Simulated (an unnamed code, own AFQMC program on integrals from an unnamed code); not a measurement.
# SiNH₂ (doublet): quantum Monte Carlo beside coupled cluster at distance Si1–N2 = 2.366 Å, cc-pVDZ, part 2 of 2

unnamed code, Gaussian basis, and an in-house AFQMC program on its integrals; all values are calculated; cc-pVDZ, frozen cores. Earlier steps stand in the parts before.

## Step 12: CCSD(T) on UHF

Contents of in.yaml:

```yaml
crystal:
  periodic: [false, false, false]
  atoms:
    - {symbol: Si, position_ang: [0.000000, 0.000000, 0.885475]}
    - {symbol: N, position_ang: [0.000000, 0.000000, -1.480525]}
    - {symbol: H, position_ang: [0.000000, 0.834992, -2.049588]}
    - {symbol: H, position_ang: [0.000000, -0.834993, -2.049588]}
basis:
  gaussian: {orbitals: cc-pVDZ}
magnetization: {spin_polarized: true, initial_magnetization: 1}
correlation: {method: ccsd_t, electrons: outside_noble_gas, hamiltonian_folder: ham}
```

Started as:

```
> dft run in.yaml --threads 1 --pin off --events-out ev --progress --plain --max-ram 1382MiB
```

What it wrote, cut to the lines that bear on the results:

```text
Functional definition: HF
  name "HF"
  cite "Fock, Z. Phys. 61, 126 (1930) doi:10.1007/BF01340294"
  parent pbe
[...]
409 factors; integrals over basis functions are off by at most 1.1e-3 eV
[...]
mean field -9372.84079051 eV, -344.4455459114 hartree, gradient 2.5e-6 eV, S^2 1.686776; 26 other end points of the search recorded, 0 dependent functions left out
determinant -9372.84079051 eV, -344.4455459114 hartree, with singles and doubles -9379.66814874 eV, -344.6964466987 hartree
determinant -9372.49124239 eV, -344.4327002552 hartree, with singles and doubles -9379.50476892 eV, -344.6904426010 hartree
determinant -9372.27877185 eV, -344.4248921068 hartree, with singles and doubles -9379.76167298 eV, -344.6998836512 hartree
determinant -9372.27109810 eV, -344.4246101017 hartree, with singles and doubles -9379.76081391 eV, -344.6998520810 hartree
[...]
determinant -9372.49124239 eV, -344.4327002552 hartree, with singles and doubles -9379.63169186 eV, -344.6951069332 hartree
determinant -9372.27877185 eV, -344.4248921068 hartree, with singles and doubles -9379.76948409 eV, -344.7001707041 hartree
determinant -9372.27109810 eV, -344.4246101017 hartree, with singles and doubles -9379.76879096 eV, -344.7001452322 hartree
determinant -9371.90296513 eV, -344.4110814646 hartree, with singles and doubles -9379.21984435 eV, -344.6799718165 hartree
6 core orbitals not correlated: weight in the atoms' cores, before any rotation towards them, 1.000 or more for the frozen orbitals, at most 0.000 for the correlated occupied ones
reference -9372.27109810 eV, -344.4246101016 hartree; 6, 5 occupied and 30, 31 virtual orbitals, 409 factors
second order -6.80763092 eV of doubles, -0.00000000 eV of singles
cycle   1  -7.49768703 eV  change    5.8e-6 eV  update   4.0e-5
cycle   2  -7.49769050 eV  change   -3.5e-6 eV  update   1.0e-5
perturbative correction -0.35825880 eV, -0.0131657681 hartree
Total energy: -9380.12704740 eV, -344.7133109136 hartree
```

Run time: 7.5 s. Hardware: 1 thread of Intel Xeon 6975P-C (Granite Rapids), shared host.

From the report: ⟨S²⟩ of the determinant 0.879 (pure doublet: 0.75); correlation -7.8559 eV; T1 0.042; largest double amplitude 0.09.

This run also writes the integrals to the folder ham.

## Step 13: CCSDT(Q) on UHF

in.yaml, as its differences from that of step 12:

```diff
@@ -10,2 +10,2 @@
 magnetization: {spin_polarized: true, initial_magnetization: 1}
-correlation: {method: ccsd_t, electrons: outside_noble_gas, hamiltonian_folder: ham}
+correlation: {method: ccsdt_q, electrons: outside_noble_gas}
```

The command is unchanged.

What it wrote, cut to the lines that bear on the results:

```text
Functional definition: HF
  name "HF"
  cite "Fock, Z. Phys. 61, 126 (1930) doi:10.1007/BF01340294"
  parent pbe
[...]
792 factors; integrals over basis functions are off by at most 1.4e-7 eV
[...]
mean field -9372.84082367 eV, -344.4455471303 hartree, gradient 2.7e-6 eV, S^2 1.686775; 26 other end points of the search recorded, 0 dependent functions left out
determinant -9372.84082367 eV, -344.4455471303 hartree, with singles and doubles -9379.66817618 eV, -344.6964477073 hartree
determinant -9372.49129012 eV, -344.4327020091 hartree, with singles and doubles -9379.50481644 eV, -344.6904443475 hartree
determinant -9372.27881624 eV, -344.4248937382 hartree, with singles and doubles -9379.76171189 eV, -344.6998850813 hartree
determinant -9372.27114154 eV, -344.4246116982 hartree, with singles and doubles -9379.76085175 eV, -344.6998534717 hartree
[...]
determinant -9372.27881624 eV, -344.4248937382 hartree, with singles and doubles -9379.76952358 eV, -344.7001721556 hartree
determinant -9372.27114154 eV, -344.4246116982 hartree, with singles and doubles -9379.76882947 eV, -344.7001466472 hartree
determinant -9371.90302140 eV, -344.4110835323 hartree, with singles and doubles -9379.21989968 eV, -344.6799738497 hartree
6 core orbitals not correlated: weight in the atoms' cores, before any rotation towards them, 1.000 or more for the frozen orbitals, at most 0.000 for the correlated occupied ones
reference -9372.27114154 eV, -344.4246116981 hartree; 6, 5 occupied and 30, 31 virtual orbitals, 792 factors
second order -6.80764552 eV of doubles, -0.00000000 eV of singles
cycle   1  -7.03305358 eV  change   -2.3e-1 eV  update   1.4e-1
[...]
cycle  28  -7.91830459 eV  change   -1.0e-6 eV  update   1.1e-6
perturbative correction -0.07689150 eV, -0.0028257103 hartree
Total energy: -9380.26633763 eV, -344.7184297349 hartree
```

Wall time 22 s (1 thread of Intel Xeon 6975P-C (Granite Rapids), shared host); peak memory 0.29 GiB.

From the report: ⟨S²⟩ of the determinant 0.879 (pure doublet: 0.75); correlation -7.9952 eV; T1 0.056; largest double amplitude 0.17.

## Step 14: Phaseless AFQMC, CISD trial on UHF

It reads the integrals that the CCSD(T) run on this determinant wrote.

Started as:

```
> afqmc ham --method phaseless --trial cisd --walkers 60 --populations 1 --least-time 40 --time-step 0.005 --steps-per-block 50 --equilibration-blocks 40 --max-blocks 300 --target-error 0.0008 --factor-cut 1e-05 --start spin_pure --seed 6897 --release-times 0.24,0.51,0.99,1.62,2.4 --release-step 0.03 --release-every 4 --taylor-order 6
```

What it wrote:

```text
orbitals 36  electrons 6 5  factors 263 of 409
reference energy -344.42461010 Eh
CCSD correlation -0.27553485 Eh in 18 cycles, weight of the determinant in the CISD state 0.8360
energy of the start -344.697217 Eh
 block  time / (1/Eh)  mean weight  energy / Eh
     1     0.250  1.0007  -344.695741
     2     0.500  0.9990  -344.701239
     3     0.750  1.0019  -344.701297
     4     1.000  0.9976  -344.702205
     5     1.250  1.0008  -344.704874
     6     1.500  0.9979  -344.703181
     7     1.750  0.9975  -344.705614
     8     2.000  0.9988  -344.718438
     9     2.250  1.0011  -344.725979
    10     2.500  0.9997  -344.722247
    17     4.250  0.9991  -344.708208
    25     6.250  1.0018  -344.721778
    33     8.250  0.9987  -344.711309
    41    10.250  0.9977  -344.706544
    49    12.250  0.9999  -344.729281
    57    14.250  0.9999  -344.703157
    65    16.250  1.0013  -344.722134
    73    18.250  1.0034  -344.731288
    81    20.250  1.0013  -344.713802
    89    22.250  0.9975  -344.721058
    97    24.250  1.0026  -344.710352
   105    26.250  1.0009  -344.706386
   113    28.250  0.9994  -344.698225
   121    30.250  1.0009  -344.714407
   129    32.250  0.9994  -344.707347
   137    34.250  0.9999  -344.725899
   145    36.250  0.9981  -344.719490
   153    38.250  1.0014  -344.706028
   161    40.250  1.0003  -344.713761
   169    42.250  0.9990  -344.708904
   177    44.250  1.0020  -344.698865
   185    46.250  1.0007  -344.717357
   193    48.250  0.9992  -344.710247
   201    50.250  1.0014  -344.723826
   209    52.250  1.0002  -344.706059
   217    54.250  0.9997  -344.730722
   225    56.250  1.0005  -344.716493
   233    58.250  1.0015  -344.721026
   241    60.250  0.9996  -344.716750
   249    62.250  0.9973  -344.708750
   257    64.250  0.9997  -344.713406
   265    66.250  0.9999  -344.720537
   273    68.250  0.9988  -344.714590
   281    70.250  0.9984  -344.717183
   289    72.250  1.0007  -344.703078
   297    74.250  1.0029  -344.727408
   305    76.250  0.9969  -344.716718
   313    78.250  0.9994  -344.718237
   321    80.250  0.9986  -344.702471
   329    82.250  1.0004  -344.708020
   337    84.250  0.9982  -344.718347
blocks merged  error / Eh  count
     1  0.000519  300
     2  0.000634  150
     4  0.000781  75
     8  0.000951  37
    16  0.001120  18
    32  0.001274  9
released: time / (1/Eh)  energy / Eh  error  mean overlap
  0.24  -344.714198  0.000863  1.0004
  0.51  -344.715805  0.000947  0.9899
  0.99  -344.716749  0.000981  0.9938
  1.62  -344.717392  0.001356  0.9908
  2.40  -344.718159  0.001499  0.9905
energy -344.714016 +/- 0.001120 Eh
```

Energy -9380.1462 ± 0.0305 eV. Caveats: constraint bias not in the error.

## Step 15: Phaseless AFQMC, single-determinant trial on UHF

It reads the integrals that the CCSD(T) run on this determinant wrote.

Started as:

```
> afqmc ham --method phaseless --trial hf --walkers 120 --populations 1 --least-time 40 --time-step 0.005 --steps-per-block 20 --equilibration-blocks 160 --max-blocks 600 --target-error 0.0024000000000000002 --factor-cut 1e-05 --start spin_pure --seed 936 --taylor-order 6
```

What it wrote:

```text
orbitals 36  electrons 6 5  factors 263 of 409
reference energy -344.42461010 Eh
CCSD correlation -0.27553485 Eh in 18 cycles, weight of the determinant in the CISD state 0.8360
energy of the start -344.426773 Eh
 block  time / (1/Eh)  mean weight  energy / Eh
     1     0.100  1.0014  -344.490899
     2     0.200  1.0030  -344.533521
     3     0.300  1.0019  -344.569761
     4     0.400  1.0031  -344.604844
     5     0.500  1.0026  -344.629358
     6     0.600  1.0017  -344.676168
     7     0.700  1.0024  -344.670178
     8     0.800  1.0018  -344.662960
     9     0.900  1.0008  -344.672675
    10     1.000  1.0006  -344.668392
    20     2.000  1.0006  -344.706107
    39     3.900  0.9994  -344.694810
    58     5.800  1.0000  -344.718272
    77     7.700  1.0016  -344.684092
    96     9.600  1.0014  -344.696409
   115    11.500  0.9980  -344.727151
   134    13.400  0.9984  -344.708868
   153    15.300  1.0007  -344.745428
   172    17.200  0.9994  -344.711545
   191    19.100  1.0003  -344.692606
   210    21.000  1.0025  -344.764975
   229    22.900  0.9995  -344.707379
   248    24.800  0.9990  -344.767767
   267    26.700  1.0012  -344.751191
   286    28.600  0.9994  -344.720755
   305    30.500  0.9987  -344.750156
   324    32.400  0.9996  -344.673122
   343    34.300  0.9934  -344.718715
   362    36.200  0.9973  -344.699705
   381    38.100  1.0001  -344.718496
   400    40.000  0.9993  -344.765742
   419    41.900  0.9982  -344.731589
   438    43.800  1.0014  -344.705276
   457    45.700  0.9986  -344.725138
   476    47.600  1.0002  -344.691142
   495    49.500  0.9982  -344.687538
   514    51.400  0.9989  -344.728266
   533    53.300  1.0000  -344.680358
   552    55.200  1.0005  -344.675015
   571    57.100  1.0013  -344.700187
   590    59.000  0.9921  -344.733373
   609    60.900  1.0010  -344.746445
   628    62.800  1.0022  -344.721363
   647    64.700  0.9990  -344.735967
   666    66.600  1.0010  -344.657594
   685    68.500  1.0014  -344.724781
   704    70.400  1.0021  -344.780580
   723    72.300  1.0000  -344.717985
   742    74.200  0.9990  -344.694107
blocks merged  error / Eh  count
     1  0.001220  600
     2  0.001617  300
     4  0.002096  150
     8  0.002574  75
    16  0.002849  37
    32  0.002702  18
    64  0.002877  9
energy -344.722288 +/- 0.002849 Eh
```

Energy -9380.3713 ± 0.0775 eV. Caveats: constraint bias not in the error.

## Step 16: AFQMC on the ladder

On the ROHF determinant, counted from CCSDT(Q) (a yardstick, not exact):

| level | energy (eV) | from CCSDT(Q) (kcal/mol) | statistical error (kcal/mol) |
| --- | --- | --- | --- |
| HF | -9372.1559 | +186.37 |  |
| MP2 | -9379.0138 | +28.23 |  |
| CCSD | -9379.7634 | +10.94 |  |
| CCSD(T) | -9380.1410 | +2.23 |  |
| CCSDT(Q) | -9380.2378 | 0.00 |  |
| Phaseless AFQMC, CISD trial, step 0.005, 60 walkers | -9380.1613 | +1.76 | 0.57 |
| Phaseless AFQMC, single-determinant trial, step 0.005, 120 walkers | -9380.5176 | -6.45 | 2.43 |

On the UHF determinant, counted from CCSDT(Q) (a yardstick, not exact):

| level | energy (eV) | from CCSDT(Q) (kcal/mol) | statistical error (kcal/mol) |
| --- | --- | --- | --- |
| HF | -9372.2711 | +184.37 |  |
| MP2 | -9379.0787 | +27.39 |  |
| CCSD | -9379.7688 | +11.47 |  |
| CCSD(T) | -9380.1270 | +3.21 |  |
| CCSDT(Q) | -9380.2663 | 0.00 |  |
| Phaseless AFQMC, CISD trial, step 0.005, 60 walkers | -9380.1462 | +2.77 | 0.70 |
| Phaseless AFQMC, single-determinant trial, step 0.005, 120 walkers | -9380.3713 | -2.42 | 1.79 |

The functionals' totals stand on their own zeros and serve differences with other points: PBE -9391.075 eV; r2SCAN -9395.136 eV; PBE0 -9391.589 eV; B3LYP -9397.339 eV; wB97M-V -9395.401 eV; B2PLYP -9391.776 eV.

## Step 17: Results

What follows sums up all 2 parts.

```
                                                       quantity                  value
                                  CCSD(T) on ROHF from CCSDT(Q)         +2.23 kcal/mol
              Phaseless AFQMC, CISD trial on ROHF from CCSDT(Q)  +1.76 ± 0.57 kcal/mol
Phaseless AFQMC, single-determinant trial on ROHF from CCSDT(Q)  -6.45 ± 2.43 kcal/mol
                                   CCSD(T) on UHF from CCSDT(Q)         +3.21 kcal/mol
               Phaseless AFQMC, CISD trial on UHF from CCSDT(Q)  +2.77 ± 0.70 kcal/mol
 Phaseless AFQMC, single-determinant trial on UHF from CCSDT(Q)  -2.42 ± 1.79 kcal/mol
```

What this shows: On ROHF the phaseless walk with the CISD trial lies +1.76 kcal/mol from CCSDT(Q), 3 times its error bar. On UHF the phaseless walk with the CISD trial lies +2.77 kcal/mol from CCSDT(Q), 4 times its error bar. Error bars are statistical and leave out the constraint, the time step and what remains of the start.
